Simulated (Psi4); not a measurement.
# CH6Si (methylsilane) at SVWN5/def2-TZVP

What is the energy change on altering one bond length of CH6Si (methylsilane) at SVWN5/def2-TZVP? 

Program for the calculation: Psi4 1.11.

4 further runs of the same task are left out: 4 that didn't finish.

**The experiment to reproduce.**

NIST CCCBDB quotes, for the gas: dipole moment 0.74 D.

How close the calculation comes is told below.

### 1 The structure to begin with

CH6Si: 8 atoms, total charge 0, spin state singlet. As SMILES, `C[SiH3]`. Geometry: relaxed at PBE0-D4/def2-TZVP.

Bond lengths: C1–Si2 1.871 Å, C1–H3 1.092 Å, C1–H4 1.092 Å, C1–H5 1.092 Å, Si2–H6 1.488 Å, Si2–H7 1.488 Å, Si2–H8 1.488 Å. Some angles: C1–Si2–H6 110.7°, C1–Si2–H7 110.7°, C1–Si2–H8 110.7°, Si2–C1–H3 110.8°, Si2–C1–H4 110.8°, Si2–C1–H5 110.8°, H6–Si2–H7 108.2°, H6–Si2–H8 108.2°, H7–Si2–H8 108.2°, H3–C1–H4 108.1°.

### 2 Energy and gradient at SVWN5/def2-TZVP

input.dat reads:

```
memory 2200 mb

molecule {
  0 1
  C     -0.34298529     0.45304294    -1.77690947
  Si     0.30692932    -0.40544074     1.59020453
  H     -2.34414857     0.21261309    -2.22152424
  H      0.74732999    -0.73967660    -3.06097838
  H      0.16365028     2.42021004    -2.14268486
  H     -1.18100324     1.22117882     3.33610360
  H      3.03406868    -0.07560794     2.19183664
  H     -0.38382227    -3.08631960     2.08395218
  units bohr
  symmetry c1
  no_reorient
  no_com
}

set basis def2-TZVP
set reference rks
set puream true
set e_convergence 1e-09
set d_convergence 1e-08
set scf_type pk
set dft_radial_points 99
set dft_spherical_points 590

e_tot, wfn = gradient('scf', dft_functional={"name": "SVWN5", "x_functionals": {"LDA_X": {}}, "c_functionals": {"LDA_C_VWN": {}}}, return_wfn=True)
oeprop(wfn, 'WIBERG_LOWDIN_INDICES', 'MULLIKEN_CHARGES', 'LOWDIN_CHARGES', title='SCF')
```

Started as:

```console
psi4 input.dat output.dat -n 1
```

output.dat:

```text
[...]
  Running in c1 symmetry.
[...]
  Nuclear repulsion =   62.848656056025746
[...]
  Multiplicity = 1
[...]
  Nalpha       = 13
  Nbeta        = 13
[...]
    Number of basis functions: 104
[...]
   @RKS iter   1:  -329.20228884786303   -2.48798e-02   9.18816e-03 ADIIS/DIIS
[...]
   @RKS iter  11:  -329.64406199672760   -1.42109e-12   8.77649e-10 DIIS
[...]
  @RKS Final Energy:  -329.64406199672760
   => Energetics <=
    Nuclear Repulsion Energy =             62.8486560560257459
    One-Electron Energy =                -580.8013313783117155
    Two-Electron Energy =                 215.2243681432642575
    DFT Exchange-Correlation Energy =     -26.9157548177059240
    Empirical Dispersion Energy =           0.0000000000000000
    VV10 Nonlocal Energy =                  0.0000000000000000
    Total Energy =                       -329.6440619967276007
[...]
 Multipole Moments:
 ------------------------------------------------------------------------------------
     Multipole            Electronic (a.u.)      Nuclear  (a.u.)        Total (a.u.)
 ------------------------------------------------------------------------------------
 L = 1.  Multiply by 2.5417464519 to convert [e a0] to [Debye]
 Dipole X            :         -2.3368933            2.2751736           -0.0617197
 Dipole Y            :          3.0870415           -3.0055149            0.0815266
 Dipole Z            :        -12.1078583           11.7881115           -0.3197468
 Magnitude           :                                                    0.3356991
[...]
  -Total Gradient:
     Atom            X                  Y                   Z
    ------   -----------------  -----------------  -----------------
       1       -0.001683925188     0.002215465760    -0.008699578819
       2        0.001310413650    -0.001730971022     0.006792927304
       3        0.005264628188     0.000703137864     0.000929856341
       4       -0.002940948131     0.003227379840     0.003156379950
       5       -0.001391561450    -0.005153570837     0.000719700346
       6        0.001513273931    -0.001654569271    -0.001779156568
       7       -0.002774171896    -0.000334074519    -0.000614727161
       8        0.000702223060     0.002727037256    -0.000505476605
[...]
  Mulliken Charges: (a.u.)
   Center  Symbol    Alpha    Beta     Spin     Total
       1     C     3.27301  3.27301  0.00000 -0.54602
       2    SI     6.96965  6.96965  0.00000  0.06071
       3     H     0.41429  0.41429  0.00000  0.17142
       4     H     0.41429  0.41429  0.00000  0.17142
       5     H     0.41429  0.41429  0.00000  0.17142
       6     H     0.50482  0.50482  0.00000 -0.00965
       7     H     0.50482  0.50482  0.00000 -0.00965
       8     H     0.50482  0.50482  0.00000 -0.00965
   Total alpha = 13.00000, Total beta = 13.00000, Total charge =  0.00000
[...]
```

It took 14 s on 1 thread of Intel Xeon 6975P-C (Granite Rapids), shared host; peak memory 0.76 GiB.

### 3 The distorted shape

job.py reads:

```python
import psi4

psi4.set_memory('2200 MB')
psi4.set_num_threads(1)
psi4.set_output_file('ch6si.out', False)

mol = psi4.geometry("""
0 1
C     -0.86290375     1.13981288    -4.47053265
Si     0.30692932    -0.40544074     1.59020453
H     -2.86406702     0.89938302    -4.91514741
H      0.22741153    -0.05290666    -5.75460155
H     -0.35626818     3.10697998    -4.83630804
H     -1.18100324     1.22117882     3.33610360
H      3.03406868    -0.07560794     2.19183664
H     -0.38382227    -3.08631960     2.08395218
units bohr
symmetry c1
""")

options = {'basis': 'def2-TZVP', 'puream': True, 'e_convergence': 1e-09, 'd_convergence': 1e-08, 'scf_type': 'pk', 'dft_radial_points': 99, 'dft_spherical_points': 590}
psi4.set_options(options)

e_tot, wfn = psi4.gradient('scf', dft_functional={"name": "SVWN5", "x_functionals": {"LDA_X": {}}, "c_functionals": {"LDA_C_VWN": {}}}, return_wfn=True)
psi4.oeprop(wfn, 'MAYER_INDICES', 'QUADRUPOLE', 'LOWDIN_CHARGES')
print('gradient / Eh bohr^-1')
print(e_tot.np.round(6))
print(f'energy = {wfn.energy():.10f} Eh')
for k, v in sorted(psi4.core.scalar_variables().items()):
    print(f'{k:45s} {v:18.10f}')
```

Started as:

```console
python job.py
```

ch6si.out, shortened:

```text
[...]
  Running in c1 symmetry.
[...]
  Nuclear repulsion =   47.463556483744910
[...]
  Multiplicity = 1
[...]
  Nalpha       = 13
  Nbeta        = 13
[...]
    Number of basis functions: 104
[...]
   @RKS iter   1:  -328.80952275110531   -3.54455e-02   1.02635e-02 ADIIS/DIIS
[...]
   @RKS iter  14:  -329.49933186963483   -3.01270e-12   5.23061e-09 DIIS
[...]
    Orbital Energies [Eh]
    ---------------------
    Doubly Occupied:
       1A    -65.139969     2A     -9.797522     3A     -5.044911
       4A     -3.487227     5A     -3.483290     6A     -3.483290
       7A     -0.601464     8A     -0.490733     9A     -0.346764
      10A     -0.346762    11A     -0.321341    12A     -0.321341
      13A     -0.214604
[...]
  @RKS Final Energy:  -329.49933186963483
   => Energetics <=
    Nuclear Repulsion Energy =             47.4635564837449095
    One-Electron Energy =                -549.5734661253832201
    Two-Electron Energy =                 199.3347114714152326
    DFT Exchange-Correlation Energy =     -26.7241336994117589
    Empirical Dispersion Energy =           0.0000000000000000
    VV10 Nonlocal Energy =                  0.0000000000000000
    Total Energy =                       -329.4993318696348297
[...]
  -Total Gradient:
     Atom            X                  Y                   Z
    ------   -----------------  -----------------  -----------------
       1        0.000245598621    -0.000334259231     0.001301507328
       2        0.004575126535    -0.006043991413     0.023708372368
       3        0.006563802863     0.005035915090    -0.013155853065
       4       -0.008125883241     0.009558550024    -0.009168879442
       5       -0.005353250652    -0.005450261691    -0.013531294511
       6        0.003078757224    -0.003583624075     0.002476974151
       7       -0.002926418646    -0.001735485796     0.004107732810
       8        0.001942200120     0.002552941169     0.004261271539
[...]
 Multipole Moments:
 ------------------------------------------------------------------------------------
     Multipole            Electronic (a.u.)      Nuclear  (a.u.)        Total (a.u.)
[...]
```

Standard output:

```text
gradient / Eh bohr^-1
[[ 0.000246 -0.000334  0.001302]
 [ 0.004575 -0.006044  0.023708]
 [ 0.006564  0.005036 -0.013156]
 [-0.008126  0.009559 -0.009169]
 [-0.005353 -0.00545  -0.013531]
 [ 0.003079 -0.003584  0.002477]
 [-0.002926 -0.001735  0.004108]
 [ 0.001942  0.002553  0.004261]]
energy = -329.4993318696 Eh
CURRENT ENERGY                                   -329.4993318696
CURRENT REFERENCE ENERGY                         -329.4993318696
DD SOLVATION ENERGY                                 0.0000000000
DFT FUNCTIONAL TOTAL ENERGY                      -329.4993318696
DFT TOTAL ENERGY                                 -329.4993318696
DFT VV10 ENERGY                                     0.0000000000
DFT XC ENERGY                                     -26.7241336994
GRID ELECTRONS ALPHA                               13.0000000330
GRID ELECTRONS BETA                                13.0000000330
GRID ELECTRONS TOTAL                               26.0000000659
NUCLEAR REPULSION ENERGY                           47.4635564837
ONE-ELECTRON ENERGY                              -549.5734661254
PCM POLARIZATION ENERGY                             0.0000000000
PE ENERGY                                           0.0000000000
SCF ITERATION ENERGY                             -329.4993318696
SCF ITERATIONS                                     14.0000000000
SCF TOTAL ENERGY                                 -329.4993318696
TWO-ELECTRON ENERGY                               199.3347114714
XC GRID RADIAL POINTS                              99.0000000000
XC GRID SPHERICAL POINTS                          590.0000000000
XC GRID TOTAL POINTS                           449086.0000000000
```

Run time: 14 s. Hardware: 1 thread of Intel Xeon 6975P-C (Granite Rapids), shared host; peak memory 0.73 GiB.

### 4 Outcome

Level: SVWN5/def2-TZVP.

```
                                                          quantity          value
                                         first shape: total energy  -329.64406 Eh
                                        first shape: dipole moment         0.85 D
                                          first shape: HOMO energy       -7.99 eV
                                          first shape: LUMO energy       -0.24 eV
                                        first shape: HOMO–LUMO gap        7.75 eV
                             first shape: largest force on an atom     0.470 eV/Å
                                     distorted shape: total energy  -329.49933 Eh
                                    distorted shape: dipole moment         0.31 D
                                      distorted shape: HOMO energy       -5.84 eV
                                      distorted shape: LUMO energy       -3.95 eV
                                    distorted shape: HOMO–LUMO gap        1.89 eV
                         distorted shape: largest force on an atom     1.280 eV/Å
energy change with the C1–Si2 bond stretched from 1.871 to 3.367 Å       3.938 eV
```

One bond (distorted shape) is far stretched, which a spin-restricted single reference describes badly; a broken-symmetry solution may lie lower. With the C1–Si2 bond stretched from 1.871 to 3.367 Å the energy rises by 3.94 eV (91 kcal/mol). The first shape isn't relaxed at this level, so the change isn't measured from a minimum. A restricted reference can't describe the breaking bond well at this length. The largest force (first shape) is 0.47 eV/Å: the shape isn't a stationary point for this species at this level. The measured dipole moment is 0.74 D (NIST CCCBDB); the computed value is 0.11 D (15 %) too high.
